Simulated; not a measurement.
**H₃S+ (triplet): one geometry, many settings at distance S1–H2 = 4.582 Å**

Aim: run H₃S+ (triplet) at one geometry under a spread of methods and options, and see what each costs and gives.

Computed with an electronic-structure code, Gaussian basis. Level: the settings change from run to run.

22 further runs of the same task are left out: 1 for a mislabelled method, 16 that didn't finish, 5 set aside as unsound or not needed.

### Step 1. The system

The geometry derives from a PBE0/def2-TZVP stationary point (not a proven minimum). One bond is set to the value named and the two fragments are kept rigid.

4 atoms, charge 1, spin multiplicity 3.

Atoms are counted from 1 here; the program's logs count them from 0.

Bond lengths: S1–H3 1.520 Å, S1–H4 1.520 Å. Angles: H3–S1–H4 179.9°.

### Step 2. NEVPT2(2,4)/6-31G

Contents of in.yaml:

```yaml
crystal:
  periodic: [false, false, false]
  atoms:
    - {symbol: S, position_ang: [0.000000, -0.131730, 0.000000]}
    - {symbol: H, position_ang: [0.000000, 4.450270, 0.000000]}
    - {symbol: H, position_ang: [0.000000, -0.129819, 1.520127]}
    - {symbol: H, position_ang: [0.000000, -0.129819, -1.520127]}
basis:
  gaussian: {orbitals: 6-31G}
total_charge: 1
magnetization: {spin_polarized: false, initial_magnetization: 2}
correlation: {method: sc_nevpt2, electrons: valence, active_space: {window: {electrons: 2, orbitals: 4}, states: [{multiplicity: 3, weights: [0.5, 1, 1]}], root: 1}}
scf: {lower_state_search: light}
output: {forces: true}
```

Run with:

```bash
$ dft run in.yaml --threads 1 --pin off --events-out ev --progress --plain --max-ram 2393MiB
```

The program printed (excerpt; [...] marks lines left out):

```text
Functional definition: HF
  name "HF"
  cite "Fock, Z. Phys. 61, 126 (1930) doi:10.1007/BF01340294"
  parent pbe
[...]
372 factors; integrals over basis functions are off by at most 6.8e-8 eV
[...]
mean field -10848.43085294 eV, -398.6724805150 hartree, gradient 2.0e-10 eV, S^2 2.000000; 8 other end points of the search recorded, 0 dependent functions left out
reference -10848.43085294 eV, -398.6724805150 hartree; 10, 8 occupied and 9, 11 virtual orbitals, 372 factors
state -10848.31756567 eV, -398.6683172845 hartree
state -10844.28123513 eV, -398.5199848733 hartree
state -10843.18466337 eV, -398.4796866043 hartree
state -10848.31756567 eV, -398.6683172845 hartree; corrected -10849.55714902 eV, -398.7138711325 hartree
state -10844.28123513 eV, -398.5199848733 hartree; corrected -10846.11999208 eV, -398.5875579448 hartree
state -10843.18466337 eV, -398.4796866043 hartree; corrected -10844.91578621 eV, -398.5433041954 hartree
[...]
Total energy: -10846.11999208 eV, -398.5875579448 hartree
Atom 0 at     0.000000    -0.131730     0.000000 Å, force    -0.000000    -0.020350     0.000000 eV/Å
Atom 1 at     0.000000     4.450270     0.000000 Å, force     0.000000    -0.001211    -0.000000 eV/Å
Atom 2 at     0.000000    -0.129819     1.520127 Å, force     0.000000     0.010781     2.031170 eV/Å
Atom 3 at     0.000000    -0.129819    -1.520127 Å, force     0.000000     0.010781    -2.031170 eV/Å
Dipole moment:     0.000000    -0.239106    -0.000000 e Å
```

Wall time 0.84 s (1 thread of Intel Xeon 6975P-C, shared host).

From the report: 6 determinants; active occupations (of the averaged states) 0.80, 0.60, 0.60, 0.00.

### Step 3. MRCISD+Q(8,6)/6-31G

Contents of in.yaml:

```yaml
crystal:
  periodic: [false, false, false]
  atoms:
    - {symbol: S, position_ang: [0.000000, -0.131730, 0.000000]}
    - {symbol: H, position_ang: [0.000000, 4.450270, 0.000000]}
    - {symbol: H, position_ang: [0.000000, -0.129819, 1.520127]}
    - {symbol: H, position_ang: [0.000000, -0.129819, -1.520127]}
basis:
  gaussian: {orbitals: 6-31G}
total_charge: 1
magnetization: {spin_polarized: false, initial_magnetization: 2}
correlation: {method: fic_mrcisd_q, electrons: outside_noble_gas, active_space: {window: {electrons: 8, orbitals: 6}, states: [{multiplicity: 3, weights: [1, 0.5, 1]}, {multiplicity: 5, weights: [1]}]}}
```

The command is unchanged.

The program printed (excerpt; [...] marks lines left out):

```text
Functional definition: HF
  name "HF"
  cite "Fock, Z. Phys. 61, 126 (1930) doi:10.1007/BF01340294"
  parent pbe
[...]
372 factors; integrals over basis functions are off by at most 6.8e-8 eV
[...]
mean field -10848.43085294 eV, -398.6724805150 hartree, gradient 4.4e-6 eV, S^2 2.000000; 6 other end points of the search recorded, 0 dependent functions left out
reference -10848.43085294 eV, -398.6724805150 hartree; 10, 8 occupied and 9, 11 virtual orbitals, 372 factors
state -10848.72648757 eV, -398.6833448871 hartree
state -10848.69349479 eV, -398.6821324250 hartree
state -10847.19885591 eV, -398.6272054591 hartree
contracted CI cycle   1: correlation 0.00000000 eV, 0.0000000000 hartree, residual 7.90e0 eV
contracted CI cycle   2: correlation -1.33494644 eV, -0.0490583770 hartree, residual 1.54e0 eV
[...]
contracted CI cycle   7: correlation -1.59883890 eV, -0.0587562457 hartree, residual 8.24e-4 eV
state -10847.19885591 eV, -398.6272054591 hartree; corrected -10848.87569694 eV, -398.6888282305 hartree
state -10847.19768532 eV, -398.6271624409 hartree
contracted CI cycle   1: correlation 0.00000000 eV, 0.0000000000 hartree, residual 8.20e0 eV
contracted CI cycle   2: correlation -1.48478720 eV, -0.0545649232 hartree, residual 1.95e0 eV
contracted CI cycle   3: correlation -1.59334583 eV, -0.0585543794 hartree, residual 4.87e-1 eV
contracted CI cycle   4: correlation -1.59839323 eV, -0.0587398677 hartree, residual 1.08e-1 eV
contracted CI cycle   5: correlation -1.59864386 eV, -0.0587490781 hartree, residual 2.21e-2 eV
contracted CI cycle   6: correlation -1.59865340 eV, -0.0587494289 hartree, residual 4.41e-3 eV
contracted CI cycle   7: correlation -1.59865379 eV, -0.0587494434 hartree, residual 8.14e-4 eV
state -10847.19768532 eV, -398.6271624409 hartree; corrected -10848.87431645 eV, -398.6887774985 hartree
Total energy: -10849.42873422 eV, -398.7091519757 hartree
```

It took 0.81 s on 1 thread of Intel Xeon 6975P-C, shared host.

From the report: 69 determinants; active occupations (of the averaged states) 2.00, 1.99, 1.29, 1.14, 1.00, 0.59.

### Step 4. BCCD(T) on ROHF/6-31G

Contents of in.yaml:

```yaml
crystal:
  periodic: [false, false, false]
  atoms:
    - {symbol: S, position_ang: [0.000000, -0.131730, 0.000000]}
    - {symbol: H, position_ang: [0.000000, 4.450270, 0.000000]}
    - {symbol: H, position_ang: [0.000000, -0.129819, 1.520127]}
    - {symbol: H, position_ang: [0.000000, -0.129819, -1.520127]}
basis:
  gaussian: {orbitals: 6-31G, fitting: {mean_field: def2-universal-jkfit}}
total_charge: 1
magnetization: {spin_polarized: false, initial_magnetization: 2}
correlation: {method: bccd_t, electrons: all}
accuracy: high
scf: {omitted_lower_state_checks: [cluster_reference]}
output: {forces: true}
```

Launched as before.

The program printed (excerpt; [...] marks lines left out):

```text
Functional definition: HF
  name "HF"
  cite "Fock, Z. Phys. 61, 126 (1930) doi:10.1007/BF01340294"
  parent pbe
[...]
182 factors; integrals over basis functions are off by at most 2.1e-1 eV
[...]
mean field -10848.43064135 eV, -398.6724727390 hartree, gradient 5.5e-12 eV, S^2 2.000000; 7 other end points of the search recorded, 0 dependent functions left out
reference -10848.43064135 eV, -398.6724727390 hartree; 10, 8 occupied and 9, 11 virtual orbitals, 182 factors
second order -1.31252068 eV of doubles, -0.02677294 eV of singles
cycle   1  -1.60822749 eV  change   -2.7e-1 eV  update   5.1e-2
[...]
cycle  21  -1.77161556 eV  change   7.7e-10 eV  update  8.8e-10
perturbative correction -0.02290954 eV, -0.0008419101 hartree
[...]
Total energy: -10850.22516645 eV, -398.7384203202 hartree
Atom 0 at     0.000000    -0.131730     0.000000 Å, force     0.000000    -0.003889     0.000000 eV/Å
Atom 1 at     0.000000     4.450270     0.000000 Å, force     0.000000    -0.001749     0.000000 eV/Å
Atom 2 at     0.000000    -0.129819     1.520127 Å, force    -0.000000     0.002819    -1.925849 eV/Å
Atom 3 at     0.000000    -0.129819    -1.520127 Å, force     0.000000     0.002819     1.925849 eV/Å
Dipole moment:     0.000000    -0.238908    -0.000000 e Å
Checks for a lower state left out: cluster_reference
```

Wall time 0.93 s (1 thread of Intel Xeon 6975P-C, shared host).

From the report: correlation -1.7945 eV; largest double amplitude 0.13.

### Step 5. NEVPT4(SD)(2,5)/6-31G

Contents of in.yaml:

```yaml
crystal:
  periodic: [false, false, false]
  atoms:
    - {symbol: S, position_ang: [0.000000, -0.131730, 0.000000]}
    - {symbol: H, position_ang: [0.000000, 4.450270, 0.000000]}
    - {symbol: H, position_ang: [0.000000, -0.129819, 1.520127]}
    - {symbol: H, position_ang: [0.000000, -0.129819, -1.520127]}
basis:
  gaussian: {orbitals: 6-31G}
total_charge: 1
magnetization: {spin_polarized: false, initial_magnetization: 2}
correlation: {method: fic_nevpt4_sd, electrons: outside_noble_gas, active_space: {window: {electrons: 2, orbitals: 5}}}
accuracy: high
```

Same command.

The program printed (excerpt; [...] marks lines left out):

```text
Functional definition: HF
  name "HF"
  cite "Fock, Z. Phys. 61, 126 (1930) doi:10.1007/BF01340294"
  parent pbe
[...]
383 factors; integrals over basis functions are off by at most 3.9e-9 eV
[...]
mean field -10848.43085295 eV, -398.6724805152 hartree, gradient 1.4e-8 eV, S^2 2.000000; 7 other end points of the search recorded, 0 dependent functions left out
reference -10848.43085295 eV, -398.6724805152 hartree; 10, 8 occupied and 9, 11 virtual orbitals, 383 factors
state -10848.43085851 eV, -398.6724807198 hartree
state -10848.43085851 eV, -398.6724807198 hartree; corrected -10850.05609470 eV, -398.7322070480 hartree
WARN: 3 active orbitals are nearly empty or full. The corrections depend on them more than the energy does, and are more stable in an active space without them
Total energy: -10850.05609470 eV, -398.7322070480 hartree
```

It took 1.3 s on 1 thread of Intel Xeon 6975P-C, shared host.

From the report: 25 determinants; active occupations 1.00, 1.00, 0.00, 0.00, 0.00. The report marks this result as in doubt.

### Step 6. CCSDT(Q) on UHF/STO-3G

Contents of in.yaml:

```yaml
crystal:
  periodic: [false, false, false]
  atoms:
    - {symbol: S, position_ang: [0.000000, -0.131730, 0.000000]}
    - {symbol: H, position_ang: [0.000000, 4.450270, 0.000000]}
    - {symbol: H, position_ang: [0.000000, -0.129819, 1.520127]}
    - {symbol: H, position_ang: [0.000000, -0.129819, -1.520127]}
basis:
  gaussian: {orbitals: STO-3G}
total_charge: 1
magnetization: {spin_polarized: true, initial_magnetization: 2}
correlation: {method: ccsdt_q, electrons: all}
accuracy: high
```

Launched as before.

The program printed (excerpt; [...] marks lines left out):

```text
Functional definition: HF
  name "HF"
  cite "Fock, Z. Phys. 61, 126 (1930) doi:10.1007/BF01340294"
  parent pbe
[...]
178 factors; integrals over basis functions are off by at most 9.5e-9 eV
[...]
mean field -10731.61393630 eV, -394.3795380097 hartree, gradient 7.8e-9 eV, S^2 2.014962; 19 other end points of the search recorded, 0 dependent functions left out
determinant -10731.61393630 eV, -394.3795380097 hartree, with singles and doubles -10732.80397674 eV, -394.4232711895 hartree
determinant -10731.61389161 eV, -394.3795363674 hartree, with singles and doubles -10732.80390275 eV, -394.4232684703 hartree
determinant -10731.09268888 eV, -394.3603825203 hartree, with singles and doubles -10731.99260687 eV, -394.3934538964 hartree
determinant -10730.00152826 eV, -394.3202831074 hartree, with singles and doubles -10732.02226662 eV, -394.3945438724 hartree
determinant -10730.00134560 eV, -394.3202763947 hartree, with singles and doubles -10731.47705604 eV, -394.3745077531 hartree
determinant -10728.22934995 eV, -394.2551567556 hartree, with singles and doubles -10729.58472834 eV, -394.3049659929 hartree
determinant -10728.22932757 eV, -394.2551559333 hartree, with singles and doubles -10729.60885100 eV, -394.3058524843 hartree
determinant -10731.61393630 eV, -394.3795380097 hartree, with singles and doubles -10732.80398142 eV, -394.4232713612 hartree
determinant -10731.61389161 eV, -394.3795363674 hartree, with singles and doubles -10732.80389637 eV, -394.4232682357 hartree
reference -10731.61393630 eV, -394.3795380097 hartree; 10, 8 occupied and 2, 4 virtual orbitals, 178 factors
second order -0.73886264 eV of doubles, -0.00000000 eV of singles
cycle   1  -0.98046150 eV  change   -2.4e-1 eV  update   5.2e-2
[...]
cycle  36  -1.19648443 eV  change  -1.2e-10 eV  update   2.2e-9
perturbative correction 0.00012889 eV, 0.0000047366 hartree
Total energy: -10732.81029184 eV, -394.4235032650 hartree
```

Run time: 2.6 s. Hardware: 1 thread of Intel Xeon 6975P-C, shared host.

From the report: ⟨S²⟩ of the determinant 2.015 (pure triplet: 2.00); correlation -1.1964 eV; T1 0.007; largest double amplitude 0.16.

### Step 7. CISD/cc-pVTZ-DK

in.yaml, as its differences from that of step 6:

```diff
@@ -8,6 +8,5 @@
 basis:
-  gaussian: {orbitals: STO-3G}
+  gaussian: {orbitals: cc-pVTZ-DK, point_charges: [{charge: -1.00, position_ang: [3.976, 0.149, -0.540]}]}
 total_charge: 1
-magnetization: {spin_polarized: true, initial_magnetization: 2}
-correlation: {method: ccsdt_q, electrons: all}
-accuracy: high
+magnetization: {spin_polarized: false, initial_magnetization: 2}
+correlation: {active_space: {ras: {orbitals: [3, 2, 66], electrons: 8, max_holes: 2, max_particles: 2}, fixed_orbitals: true}}
```

Same command.

The program printed:

```text
Functional definition: HF
  name "HF"
  cite "Fock, Z. Phys. 61, 126 (1930) doi:10.1007/BF01340294"
  parent pbe
  exchange = exact_x
  correlation = 0
409 factors; integrals over basis functions are off by at most 9.4e-4 eV
mean field evaluation 1: about -10876.4815 eV, gradient 1.6e1 eV
mean field evaluation 2: about -10876.4889 eV, gradient 1.6e1 eV
mean field evaluation 4: about -10882.8029 eV, gradient 5.4e0 eV
mean field evaluation 8: about -10882.9879 eV, gradient 6.1e-1 eV
mean field evaluation 16: about -10882.9951 eV, gradient 6.8e-6 eV
mean field evaluation 32: about -10882.9930 eV, gradient 6.6e-2 eV
mean field evaluation 64: about -10882.9949 eV, gradient 2.0e-1 eV
mean field -10882.99513797 eV, -399.9426945613 hartree, gradient 2.2e-6 eV, S^2 2.000000; 4 other end points of the search recorded, 0 dependent functions left out
reference -10882.99513797 eV, -399.9426945613 hartree; 10, 8 occupied and 66, 68 virtual orbitals, 409 factors
state -10888.00626192 eV, -400.1268499697 hartree
Total energy: -10888.00626192 eV, -400.1268499697 hartree
Relativity: scalar
```

Run time: 7 s. Hardware: 1 thread of Intel Xeon 6975P-C, shared host; peak memory 0.33 GiB.

From the report: 360,847 determinants.

### Step 8. NEVPT2(2,6)/6-31G

Contents of in.yaml:

```yaml
crystal:
  periodic: [false, false, false]
  atoms:
    - {symbol: S, position_ang: [0.000000, -0.131730, 0.000000]}
    - {symbol: H, position_ang: [0.000000, 4.450270, 0.000000]}
    - {symbol: H, position_ang: [0.000000, -0.129819, 1.520127]}
    - {symbol: H, position_ang: [0.000000, -0.129819, -1.520127]}
basis:
  gaussian: {orbitals: 6-31G}
total_charge: 1
magnetization: {spin_polarized: false, initial_magnetization: 2}
correlation: {method: sc_nevpt2, electrons: all, active_space: {window: {electrons: 2, orbitals: 6}}}
```

The command is unchanged.

The program printed (excerpt; [...] marks lines left out):

```text
Functional definition: HF
  name "HF"
  cite "Fock, Z. Phys. 61, 126 (1930) doi:10.1007/BF01340294"
  parent pbe
[...]
236 factors; integrals over basis functions are off by at most 3.1e-4 eV
[...]
mean field -10848.43078528 eV, -398.6724780285 hartree, gradient 4.4e-6 eV, S^2 2.000000; 5 other end points of the search recorded, 0 dependent functions left out
reference -10848.43078528 eV, -398.6724780285 hartree; 10, 8 occupied and 9, 11 virtual orbitals, 236 factors
state -10848.43079083 eV, -398.6724782327 hartree
state -10848.43079083 eV, -398.6724782327 hartree; corrected -10849.68917642 eV, -398.7187230498 hartree
state -10848.43079083 eV, -398.6724782327 hartree
state -10848.43079083 eV, -398.6724782327 hartree; corrected -10849.68921240 eV, -398.7187243721 hartree
state -10848.43079083 eV, -398.6724782327 hartree; corrected -10849.68921240 eV, -398.7187243721 hartree
WARN: 4 active orbitals are nearly empty or full. The corrections depend on them more than the energy does, and are more stable in an active space without them
WARN: the results are in doubt because another end's mean lies 0.000 eV lower, and its corrected mean 0.000 eV higher
Total energy: -10849.68921240 eV, -398.7187243721 hartree
In doubt: another end's mean lies 0.000 eV lower, and its corrected mean 0.000 eV higher
```

Run time: 1.7 s. Hardware: 1 thread of Intel Xeon 6975P-C, shared host.

From the report: 26 determinants; active occupations 1.00, 1.00, 0.00, 0.00, 0.00, 0.00. The program marks this result as in doubt; its last lines say why.

### Step 9. CASSCF(6,6)/6-31G*

in.yaml, as its differences from that of step 8:

```diff
@@ -8,5 +8,6 @@
 basis:
-  gaussian: {orbitals: 6-31G}
+  gaussian: {orbitals: "6-31G*"}
 total_charge: 1
 magnetization: {spin_polarized: false, initial_magnetization: 2}
-correlation: {method: sc_nevpt2, electrons: all, active_space: {window: {electrons: 2, orbitals: 6}}}
+correlation: {active_space: {window: {electrons: 6, orbitals: 6}}}
+output: {forces: true}
```

Launched as before.

The program printed (excerpt; [...] marks lines left out):

```text
Functional definition: HF
  name "HF"
  cite "Fock, Z. Phys. 61, 126 (1930) doi:10.1007/BF01340294"
  parent pbe
[...]
262 factors; integrals over basis functions are off by at most 9.6e-4 eV
[...]
mean field -10848.69738018 eV, -398.6822752103 hartree, gradient 3.0e-10 eV, S^2 2.000000; 7 other end points of the search recorded, 0 dependent functions left out
reference -10848.69738018 eV, -398.6822752103 hartree; 10, 8 occupied and 15, 17 virtual orbitals, 262 factors
state -10849.83164629 eV, -398.7239587210 hartree
the orbitals are reached from a further start. From the first start the search ends at -10849.83162584 eV, -398.7239579694 hartree
[...]
Total energy: -10849.83164629 eV, -398.7239587210 hartree
Atom 0 at     0.000000    -0.131730     0.000000 Å, force     0.000000    -0.185715     0.000000 eV/Å
Atom 1 at     0.000000     4.450270     0.000000 Å, force    -0.000000    -0.001294     0.000000 eV/Å
Atom 2 at     0.000000    -0.129819     1.520127 Å, force    -0.000000     0.093504    -2.302413 eV/Å
Atom 3 at     0.000000    -0.129819    -1.520127 Å, force    -0.000000     0.093504     2.302413 eV/Å
Dipole moment:     0.000000    -0.232614     0.000000 e Å
```

It took 0.87 s on 1 thread of Intel Xeon 6975P-C, shared host.

From the report: 400 determinants; active occupations 1.98, 1.94, 1.00, 1.00, 0.06, 0.02.

### Step 10. MRCISD+Q(4,4)/6-31G

in.yaml, as its differences from that of step 9:

```diff
@@ -8,6 +8,5 @@
 basis:
-  gaussian: {orbitals: "6-31G*"}
+  gaussian: {orbitals: 6-31G}
 total_charge: 1
 magnetization: {spin_polarized: false, initial_magnetization: 2}
-correlation: {active_space: {window: {electrons: 6, orbitals: 6}}}
-output: {forces: true}
+correlation: {method: fic_mrcisd_q, electrons: all, active_space: {window: {electrons: 4, orbitals: 4}}}
```

The command is unchanged.

The program printed (excerpt; [...] marks lines left out):

```text
Functional definition: HF
  name "HF"
  cite "Fock, Z. Phys. 61, 126 (1930) doi:10.1007/BF01340294"
  parent pbe
[...]
236 factors; integrals over basis functions are off by at most 3.1e-4 eV
[...]
mean field -10848.43078528 eV, -398.6724780285 hartree, gradient 4.4e-6 eV, S^2 2.000000; 5 other end points of the search recorded, 0 dependent functions left out
reference -10848.43078528 eV, -398.6724780285 hartree; 10, 8 occupied and 9, 11 virtual orbitals, 236 factors
state -10848.93755465 eV, -398.6911014593 hartree
contracted CI cycle   1: correlation 0.00000000 eV, 0.0000000000 hartree, residual 9.04e0 eV
contracted CI cycle   2: correlation -1.14343541 eV, -0.0420204763 hartree, residual 2.28e0 eV
contracted CI cycle   3: correlation -1.23696636 eV, -0.0454576753 hartree, residual 8.39e-1 eV
contracted CI cycle   4: correlation -1.24836325 eV, -0.0458765033 hartree, residual 2.54e-1 eV
contracted CI cycle   5: correlation -1.24954342 eV, -0.0459198738 hartree, residual 9.74e-2 eV
contracted CI cycle   6: correlation -1.24971274 eV, -0.0459260961 hartree, residual 4.61e-2 eV
contracted CI cycle   7: correlation -1.24976350 eV, -0.0459279614 hartree, residual 2.13e-2 eV
contracted CI cycle   8: correlation -1.24977215 eV, -0.0459282793 hartree, residual 7.99e-3 eV
contracted CI cycle   9: correlation -1.24977305 eV, -0.0459283126 hartree, residual 2.39e-3 eV
contracted CI cycle  10: correlation -1.24977315 eV, -0.0459283162 hartree, residual 8.66e-4 eV
state -10848.93755465 eV, -398.6911014593 hartree; corrected -10850.22899098 eV, -398.7385608693 hartree
Total energy: -10850.22899098 eV, -398.7385608693 hartree
```

Run time: 0.57 s. Hardware: 1 thread of Intel Xeon 6975P-C, shared host.

From the report: 36 determinants; active occupations 1.96, 1.00, 1.00, 0.04.

### Step 11. The runs in one table

Where basis and cores are those of an earlier FCI/6-31G run (-10850.1574 eV), and the state is the same kind, the miss against it is given. † marks a result that the program doubts.

| level | correlated | functions | energy (eV) | from FCI (meV) | time |
| --- | --- | --- | --- | --- | --- |
| NEVPT2(2,4)/6-31G (excited root 1 of an average) | valence | 19 | -10846.1200 |  | 0.84 s |
| MRCISD+Q(8,6)/6-31G (mean of several states) | outside noble gas | 19 | -10849.4287 |  | 0.81 s |
| BCCD(T) on ROHF/6-31G | all | 19 | -10850.2252 |  | 0.93 s |
| NEVPT4(SD)(2,5)/6-31G † | outside noble gas | 19 | -10850.0561 | 101.3 | 1.3 s |
| CCSDT(Q) on UHF/STO-3G | all | 12 | -10732.8103 |  | 2.6 s |
| CISD/cc-pVTZ-DK (beside a point charge) | valence | 76 | -10888.0063 |  | 7 s |
| NEVPT2(2,6)/6-31G † | all | 19 | -10849.6892 |  | 1.7 s |
| CASSCF(6,6)/6-31G* |  | 25 | -10849.8316 |  | 0.87 s |
| MRCISD+Q(4,4)/6-31G | all | 19 | -10850.2290 |  | 0.57 s |

### Step 12. Results

```
quantity                                         value
    runs                                             9
quickest                   MRCISD+Q(4,4)/6-31G, 0.57 s
 slowest  CISD/cc-pVTZ-DK (beside a point charge), 7 s
```

Total energies in different bases, with other cores or another treatment of relativity can't be set against each other. CISD/cc-pVTZ-DK (beside a point charge) took 12 times as long as MRCISD+Q(4,4)/6-31G; the jobs differ in more than the method.
